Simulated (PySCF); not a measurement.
# BCl (SMILES [B]Cl): BLYP/def2-TZVPPD

What is the vertical ionisation energy of BCl at BLYP/def2-TZVPPD? 

The results are computed with PySCF 2.14.0.

2 further runs of the same task are left out: 2 set aside as unsound or not needed.

## 1. The system as given

BCl: 2 atoms, total charge 0, spin state singlet. SMILES: `[B]Cl`. Geometry: relaxed at PBE0-D4/def2-TZVP.

Bond lengths: B1–Cl2 1.718 Å.

## 2. A single-point energy at BLYP/def2-TZVPPD

Contents of input.py:

```python
from pyscf import gto, dft

system = gto.Mole()
system.atom = '''
B      0.000000     0.000000    -0.069660
Cl     0.000000     0.000000     1.648190
'''
system.max_memory = 1860
system.verbose = 4
system.basis = 'def2-tzvppd'
system.build()

ks = dft.RKS(system)
ks.xc = 'blyp'
ks.grids.level = 5
ks.conv_tol = 1e-10
ks.kernel()
if not ks.converged:
    ks = ks.newton().run(ks.mo_coeff, ks.mo_occ)

etot = ks.e_tot
print('E(%s) = %.9f' % ('BLYP', etot))
```

Run with:

```sh
$ OMP_NUM_THREADS=1 python input.py
```

Standard output:

```text
PySCF version 2.14.0

[INPUT] num. atoms = 2
[INPUT] num. electrons = 22
[INPUT] charge = 0
[INPUT] spin (= nelec alpha-beta = 2S) = 0
[INPUT] symmetry False subgroup None
[INPUT] Mole.unit = angstrom
[INPUT] Symbol           X                Y                Z      unit          X                Y                Z       unit  Magmom
[INPUT]  1 B      0.000000000000   0.000000000000  -0.069660000000 AA    0.000000000000   0.000000000000  -0.131638321837 Bohr   0.0
[INPUT]  2 Cl     0.000000000000   0.000000000000   1.648190000000 AA    0.000000000000   0.000000000000   3.114627701247 Bohr   0.0

nuclear repulsion = 26.183929288471
number of shells = 30
number of NR pGTOs = 124
number of NR cGTOs = 88
basis = def2-tzvppd
ecp = {}

******** <class 'pyscf.dft.rks.RKS'> ********
method = RKS
initial guess = minao
damping factor = 0
level_shift factor = 0
DIIS = <class 'pyscf.scf.diis.CDIIS'>
diis_start_cycle = 1
diis_space = 8
diis_damp = 0
SCF conv_tol = 1e-10
SCF conv_tol_grad = None
SCF max_cycles = 50
direct_scf = True
direct_scf_tol = 1e-13
XC library pyscf.dft.libxc version 7.0.0
    S. Lehtola, C. Steigemann, M. J.T. Oliveira, and M. A.L. Marques.,  SoftwareX 7, 1–5 (2018)
XC functionals = blyp
    A. D. Becke.,  Phys. Rev. A 38, 3098 (1988)
    C. Lee, W. Yang, and R. G. Parr.,  Phys. Rev. B 37, 785 (1988)
    B. Miehlich, A. Savin, H. Stoll, and H. Preuss.,  Chem. Phys. Lett. 157, 200 (1989)
radial grids:
    Treutler-Ahlrichs [JCP 102, 346 (1995); DOI:10.1063/1.469408] (M4) radial grids

becke partition: Becke, JCP 88, 2547 (1988); DOI:10.1063/1.454033
pruning grids: <function nwchem_prune>
grids dens level: 5
symmetrized grids: False
atomic radii adjust function: <function treutler_atomic_radii_adjust>
small_rho_cutoff = 0
Set gradient conv threshold to 1e-05
Initial guess from minao.
tot grids = 86208
init E= -485.085659813231
  HOMO = -0.236038240317235  LUMO = -0.0994231049431472  gap/eV = 3.71749
cycle= 1 E= -484.989750999708  delta_E= 0.0959  |g|= 0.143  |ddm|= 1.09
  HOMO = -0.223449403776357  LUMO = -0.103117758634975  gap/eV = 3.27439
cycle= 2 E= -484.98767209971  delta_E= 0.00208  |g|= 0.167  |ddm|= 0.266
  HOMO = -0.220046691953819  LUMO = -0.100884531326407  gap/eV = 3.24257
cycle= 3 E= -484.993104519178  delta_E= -0.00543  |g|= 0.0732  |ddm|= 0.177
  HOMO = -0.228489360219434  LUMO = -0.105875848358618  gap/eV = 3.33648
cycle= 4 E= -484.994569154256  delta_E= -0.00146  |g|= 0.0206  |ddm|= 0.0687
  HOMO = -0.226601633857474  LUMO = -0.103819317658024  gap/eV = 3.34108
cycle= 5 E= -484.99468934246  delta_E= -0.00012  |g|= 0.00151  |ddm|= 0.0141
  HOMO = -0.226476680207824  LUMO = -0.103827177313609  gap/eV = 3.33746
cycle= 6 E= -484.994689927858  delta_E= -5.85e-07  |g|= 0.000319  |ddm|= 0.00201
  HOMO = -0.226561444133242  LUMO = -0.103876609618386  gap/eV = 3.33842
cycle= 7 E= -484.994689969884  delta_E= -4.2e-08  |g|= 5.95e-05  |ddm|= 0.000531
  HOMO = -0.226545540653685  LUMO = -0.103864665785561  gap/eV = 3.33832
cycle= 8 E= -484.994689971389  delta_E= -1.51e-09  |g|= 3.29e-06  |ddm|= 8.34e-05
  HOMO = -0.226546413346711  LUMO = -0.10386567833136  gap/eV = 3.33831
cycle= 9 E= -484.994689971392  delta_E= -2.84e-12  |g|= 8.84e-07  |ddm|= 4.97e-06
  HOMO = -0.226546483495227  LUMO = -0.103865659914294  gap/eV = 3.33832
Extra cycle  E= -484.994689971392  delta_E= 4.55e-13  |g|= 2.04e-06  |ddm|= 2.49e-06
converged SCF energy = -484.994689971392
E(BLYP) = -484.994689971
```

Run time: 5.1 s. Hardware: 1 thread of Arm Neoverse V1, shared host; peak memory 0.4 GiB.

## 3. The doublet cation

Contents of job.py:

```python
from pyscf import gto, dft

molecule = gto.M(
    atom='''
B      0.000000     0.000000    -0.131638
Cl     0.000000     0.000000     3.114628
''',
    unit='bohr',
    spin=1,
    max_memory=1860,
    charge=1,
    verbose=3,
    basis='def2-tzvppd',
)

myscf = dft.UKS(molecule, xc='blyp')
myscf.grids.level = 5
myscf.conv_tol = 1e-10
myscf.kernel()
if not myscf.converged:
    myscf = myscf.newton().run(myscf.mo_coeff, myscf.mo_occ)

energy = myscf.e_tot
print(f'total energy: {energy:.8f} hartree')
```

Run with:

```sh
$ OMP_NUM_THREADS=1 python job.py
```

Standard output:

```text
WARN: HOMO -0.236038240086607 >= LUMO -0.236038240086611

converged SCF energy = -484.633106525781  <S^2> = 0.75618919  2S+1 = 2.0061796
total energy: -484.63310653 hartree
```

Wall time 9.6 s (1 thread of Arm Neoverse V1, shared host); peak memory 0.41 GiB.

## 4. What came out

At BLYP/def2-TZVPPD:

| quantity | value |
| --- | --- |
| singlet BCl: total energy | -484.99469 Eh |
| singlet BCl: dipole moment | 1.67 D |
| singlet BCl: HOMO energy | -6.16 eV |
| singlet BCl: LUMO energy | -2.83 eV |
| singlet BCl: HOMO–LUMO gap | 3.34 eV |
| doublet cation: total energy | -484.63311 Eh |
| doublet cation: HOMO energy (highest over α and β) | -15.99 eV |
| doublet cation: LUMO energy (lowest over α and β) | -13.20 eV |
| doublet cation: ⟨S²⟩ | 0.756 |
| vertical ionisation energy (to the doublet cation) | 9.839 eV |

The vertical ionisation energy comes to 9.84 eV (949 kJ/mol). −ε(HOMO) before ionisation, 6.16 eV, is 3.67 eV below this ionisation energy.
